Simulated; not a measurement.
**HO+ (singlet): wave-function methods side by side at distance O1–H2 = 2.867 Å, cc-pVTZ**

Aim: climb from Hartree-Fock through coupled cluster and multireference methods for HO+ (singlet) at one geometry and basis, and see what each rung misses.

Program: an electronic-structure code, Gaussian basis. Level of theory: cc-pVTZ, core rule «outside noble gas», up to 1 orbitals frozen. These are calculated values, not measurements.

The runs, in order: UHF; CCSD(T) on RHF; CCSD(T) on UHF; BCCD(T) on RHF; CISD; CCSDT(Q) on RHF; CCSDT(Q) on UHF; CASSCF and MRCISD+Q, 2 electrons in 2 orbitals; CASSCF and NEVPT2, 2 electrons in 2 orbitals.

14 further runs of the same task are left out: 1 for a mislabelled method, 3 for a known fault of the program, 8 that didn't finish, 2 set aside as unsound or not needed.

**1. The system**

The geometry derives from a PBE0/def2-TZVP stationary point (not a proven minimum). One bond is set to the value named and the two fragments are kept rigid.

2 atoms, charge 1, spin multiplicity 1.

Atoms are counted from 1 here; the program's logs count them from 0.

No contacts short enough for the rule that draws bonds.

As a file:

```xyz
2
HO
O     0.0000    0.0000    0.0000
H     0.0000    0.0000    2.8670
```

In the tables R marks a restricted determinant and U an unrestricted one; 'pair' is the active space of 2 electrons in 2 orbitals; energies count from the table's Hartree-Fock row.

**2. UHF**

in.yaml reads:

```yaml
crystal:
  periodic: [false, false, false]
  atoms:
    - {symbol: O, position_ang: [0.000000, 0.000000, 0.000000]}
    - {symbol: H, position_ang: [0.000000, 0.000000, 2.867000]}
basis:
  gaussian: {orbitals: cc-pVTZ}
total_charge: 1
magnetization: {spin_polarized: true, initial_magnetization: 0}
hamiltonian: {xc: hf}
output: {orbitals: {seedname: orbitals}}
```

Launch:

```console
$ dft run in.yaml --threads 1 --pin off --events-out ev --progress --plain --max-ram 2393MiB
```

What it wrote:

```text
Functional definition: HF
  name "HF"
  cite "Fock, Z. Phys. 61, 126 (1930) doi:10.1007/BF01340294"
  parent pbe
  exchange = exact_x
  correlation = 0
276 factors; their error is unknown
mean field evaluation 1: about -2030.8390 eV, gradient 2.3e1 eV
mean field evaluation 2: about -2032.3695 eV, gradient 8.4e0 eV
mean field evaluation 4: about -2032.5498 eV, gradient 1.9e-1 eV
mean field evaluation 8: about -2032.5604 eV, gradient 5.6e-4 eV
mean field evaluation 16: about -2032.9436 eV, gradient 2.6e0 eV
mean field evaluation 32: about -2035.0439 eV, gradient 2.2e0 eV
mean field evaluation 64: about -2035.0027 eV, gradient 1.0e0 eV
mean field evaluation 96: about -2032.1393 eV, gradient 8.2e0 eV
mean field evaluation 128: about -2033.1287 eV, gradient 2.0e0 eV
mean field evaluation 160: about -2034.7569 eV, gradient 1.8e-1 eV
mean field evaluation 192: about -2035.2408 eV, gradient 1.0e-1 eV
mean field evaluation 224: about -2034.9407 eV, gradient 1.3e0 eV
mean field evaluation 256: about -2034.7526 eV, gradient 1.6e-1 eV
mean field evaluation 288: about -2033.5571 eV, gradient 5.0e0 eV
mean field evaluation 320: about -2032.5604 eV, gradient 1.3e-5 eV
mean field -2035.27797280 eV, -74.7950859393 hartree, gradient 5.5e-6 eV, S^2 1.940142; 11 other end points of the search recorded, 0 dependent functions left out
reference -2035.27797280 eV, -74.7950859393 hartree; 4, 4 occupied and 40, 40 virtual orbitals, 276 factors
Total energy: -2035.27797280 eV, -74.7950859393 hartree
```

Run time: 1.8 s. Hardware: 1 thread of Intel Xeon at 2.50GHz, shared host.

From the report: ⟨S²⟩ of the determinant 1.940 (pure singlet: 0.00). The determinant is far from a pure spin state, so its energy mixes those of several spin states (harmless only where they are near-degenerate, as at dissociation).

The unrestricted solution breaks the spin symmetry, so the restricted determinant is unstable here.

**3. CCSD(T) on RHF**

in.yaml reads:

```yaml
crystal:
  periodic: [false, false, false]
  atoms:
    - {symbol: O, position_ang: [0.000000, 0.000000, 0.000000]}
    - {symbol: H, position_ang: [0.000000, 0.000000, 2.867000]}
basis:
  gaussian: {orbitals: cc-pVTZ}
total_charge: 1
magnetization: {spin_polarized: false}
correlation: {method: ccsd_t, electrons: outside_noble_gas}
output: {forces: true}
```

Launched as before.

What it wrote, cut to the lines that bear on the results:

```text
Functional definition: HF
  name "HF"
  cite "Fock, Z. Phys. 61, 126 (1930) doi:10.1007/BF01340294"
  parent pbe
[...]
247 factors; integrals over basis functions are off by at most 2.1e-3 eV
[...]
mean field -2032.56044517 eV, -74.6952186409 hartree, gradient 2.6e-6 eV, S^2 0.000000; 9 other end points of the search recorded, 0 dependent functions left out; unrestricted orbitals would lower it
[...]
determinant -2032.56044517 eV, -74.6952186409 hartree, with singles and doubles -2037.99387982 eV, -74.8948936816 hartree
determinant -2032.03225441 eV, -74.6758079886 hartree, with singles and doubles -2037.51382719 eV, -74.8772520729 hartree
determinant -2032.56044517 eV, -74.6952186409 hartree, with singles and doubles -2037.99339016 eV, -74.8948756869 hartree
determinant -2032.03225441 eV, -74.6758079886 hartree, with singles and doubles -2037.48680273 eV, -74.8762589422 hartree
[...]
unrestricted determinant -2035.08128183 eV, -74.7878576795 hartree, S^2 1.0082
1 core orbitals not correlated: weight in the atoms' cores, before any rotation towards them, 1.000 or more for the frozen orbitals, at most 0.000 for the correlated occupied ones
reference -2032.56044517 eV, -74.6952186409 hartree; 3, 3 occupied and 40, 40 virtual orbitals, 247 factors
second order -4.55454428 eV of doubles, -0.00000000 eV of singles
cycle   1  -5.43294454 eV  change    4.6e-7 eV  update   2.0e-6
[...]
cycle   9  -5.43293449 eV  change   -8.5e-7 eV  update   2.1e-7
perturbative correction -0.27989780 eV, -0.0102860545 hartree
[...]
Total energy: -2038.27327746 eV, -74.9051613554 hartree
Atom 0 at     0.000000     0.000000     0.000000 Å, force    -0.000000     0.000000     0.695005 eV/Å
Atom 1 at     0.000000     0.000000     2.867000 Å, force     0.000000     0.000000    -0.695005 eV/Å
Dipole moment:     0.000000    -0.000000     2.193808 e Å
```

Run time: 3.3 s. Hardware: 1 thread of Intel Xeon at 2.50GHz, shared host.

From the report: correlation -5.7128 eV; T1 0.030; largest double amplitude 0.27.

**4. CCSD(T) on UHF**

in.yaml, as its differences from that of step 3:

```diff
@@ -8,3 +8,3 @@
 total_charge: 1
-magnetization: {spin_polarized: false}
+magnetization: {spin_polarized: true, initial_magnetization: 0}
 correlation: {method: ccsd_t, electrons: outside_noble_gas}
```

Same command.

What it wrote, cut to the lines that bear on the results:

```text
Functional definition: HF
  name "HF"
  cite "Fock, Z. Phys. 61, 126 (1930) doi:10.1007/BF01340294"
  parent pbe
[...]
247 factors; integrals over basis functions are off by at most 2.1e-3 eV
[...]
mean field -2035.27797810 eV, -74.7950861342 hartree, gradient 8.4e-7 eV, S^2 1.940142; 23 other end points of the search recorded, 0 dependent functions left out
determinant -2035.27797810 eV, -74.7950861342 hartree, with singles and doubles -2039.58652648 eV, -74.9534223667 hartree
determinant -2035.14020065 eV, -74.7900229063 hartree, with singles and doubles -2038.95112039 eV, -74.9300716237 hartree
determinant -2035.08128183 eV, -74.7878576796 hartree, with singles and doubles -2039.76126825 eV, -74.9598440085 hartree
determinant -2035.00504303 eV, -74.7850559552 hartree, with singles and doubles -2039.70248034 eV, -74.9576835924 hartree
[...]
1 core orbitals not correlated: weight in the atoms' cores, before any rotation towards them, 1.000 or more for the frozen orbitals, at most 0.000 for the correlated occupied ones
reference -2035.08128183 eV, -74.7878576796 hartree; 3, 3 occupied and 40, 40 virtual orbitals, 247 factors
second order -3.94382549 eV of doubles, -0.00000000 eV of singles
cycle   1  -4.79801630 eV  change    1.6e-6 eV  update   2.3e-6
[...]
cycle   7  -4.79801607 eV  change    2.0e-7 eV  update   1.4e-7
perturbative correction -0.43831196 eV, -0.0161076675 hartree
WARN: the results are in doubt because among natural orbitals full CI differs from the method by +3.074 eV
[...]
Total energy: -2040.31760986 eV, -74.9802891855 hartree
Atom 0 at     0.000000     0.000000     0.000000 Å, force     0.000000    -0.000000     1.090173 eV/Å
Atom 1 at     0.000000     0.000000     2.867000 Å, force     0.000000     0.000000    -1.090173 eV/Å
Dipole moment:     0.000000    -0.000000     1.364497 e Å
In doubt: among natural orbitals full CI differs from the method by +3.074 eV
```

Wall time 20 s (1 thread of Intel Xeon at 2.50GHz, shared host).

From the report: ⟨S²⟩ of the determinant 1.008 (pure singlet: 0.00); correlation -5.2363 eV; T1 0.069; largest double amplitude 0.30. The determinant is far from a pure spin state, so its energy mixes those of several spin states (harmless only where they are near-degenerate, as at dissociation). The program marks this result as in doubt; its last lines say why.

**5. BCCD(T) on RHF**

in.yaml reads:

```yaml
crystal:
  periodic: [false, false, false]
  atoms:
    - {symbol: O, position_ang: [0.000000, 0.000000, 0.000000]}
    - {symbol: H, position_ang: [0.000000, 0.000000, 2.867000]}
basis:
  gaussian: {orbitals: cc-pVTZ}
total_charge: 1
magnetization: {spin_polarized: false}
correlation: {method: bccd_t, electrons: outside_noble_gas}
```

The command is unchanged.

What it wrote, cut to the lines that bear on the results:

```text
Functional definition: HF
  name "HF"
  cite "Fock, Z. Phys. 61, 126 (1930) doi:10.1007/BF01340294"
  parent pbe
[...]
247 factors; integrals over basis functions are off by at most 2.1e-3 eV
[...]
mean field -2032.56044517 eV, -74.6952186409 hartree, gradient 2.6e-6 eV, S^2 0.000000; 9 other end points of the search recorded, 0 dependent functions left out; unrestricted orbitals would lower it
[...]
determinant -2032.56044517 eV, -74.6952186409 hartree, with singles and doubles -2037.99387982 eV, -74.8948936816 hartree
determinant -2032.03225441 eV, -74.6758079886 hartree, with singles and doubles -2037.51382719 eV, -74.8772520729 hartree
determinant -2032.56044517 eV, -74.6952186409 hartree, with singles and doubles -2037.99339016 eV, -74.8948756869 hartree
determinant -2032.03225441 eV, -74.6758079886 hartree, with singles and doubles -2037.48680273 eV, -74.8762589422 hartree
[...]
unrestricted determinant -2035.08128183 eV, -74.7878576795 hartree, S^2 1.0082
1 core orbitals not correlated: weight in the atoms' cores, before any rotation towards them, 1.000 or more for the frozen orbitals, at most 0.000 for the correlated occupied ones
reference -2032.56044517 eV, -74.6952186409 hartree; 3, 3 occupied and 40, 40 virtual orbitals, 247 factors
second order -4.55454428 eV of doubles, -0.00000000 eV of singles
cycle   1  -5.42678214 eV  change    6.2e-3 eV  update   7.3e-3
[...]
cycle  18  -5.42699511 eV  change   -2.8e-6 eV  update   1.6e-6
perturbative correction -0.28957166 eV, -0.0106415622 hartree
Total energy: -2038.27701193 eV, -74.9052985948 hartree
```

It took 3 s on 1 thread of Intel Xeon at 2.50GHz, shared host.

From the report: correlation -5.7166 eV; largest double amplitude 0.28.

**6. CISD**

in.yaml, as its differences from that of step 5:

```diff
@@ -8,3 +8,2 @@
 total_charge: 1
-magnetization: {spin_polarized: false}
-correlation: {method: bccd_t, electrons: outside_noble_gas}
+correlation: {active_space: {ras: {orbitals: [3, 0, 40], electrons: 6, max_holes: 2, max_particles: 2}, fixed_orbitals: true}}
```

Same command.

What it wrote:

```text
Functional definition: HF
  name "HF"
  cite "Fock, Z. Phys. 61, 126 (1930) doi:10.1007/BF01340294"
  parent pbe
  exchange = exact_x
  correlation = 0
247 factors; integrals over basis functions are off by at most 2.1e-3 eV
mean field evaluation 1: about -2030.8489 eV, gradient 3.2e1 eV
mean field evaluation 2: about -2030.8508 eV, gradient 3.2e1 eV
mean field evaluation 4: about -2032.5563 eV, gradient 6.7e-1 eV
mean field evaluation 8: about -2032.5604 eV, gradient 7.6e-3 eV
mean field evaluation 16: about -2032.5604 eV, gradient 1.1e-2 eV
mean field evaluation 32: about -2032.0793 eV, gradient 1.6e0 eV
mean field -2032.56044517 eV, -74.6952186409 hartree, gradient 2.6e-6 eV, S^2 0.000000; 9 other end points of the search recorded, 0 dependent functions left out
reference -2032.56044517 eV, -74.6952186409 hartree; 4, 4 occupied and 40, 40 virtual orbitals, 247 factors
state -2037.73136423 eV, -74.8852464114 hartree
Total energy: -2037.73136423 eV, -74.8852464114 hartree
```

Run time: 2 s. Hardware: 1 thread of Intel Xeon at 2.50GHz, shared host.

From the report: 5,279 determinants.

[end of part 1 of 2]
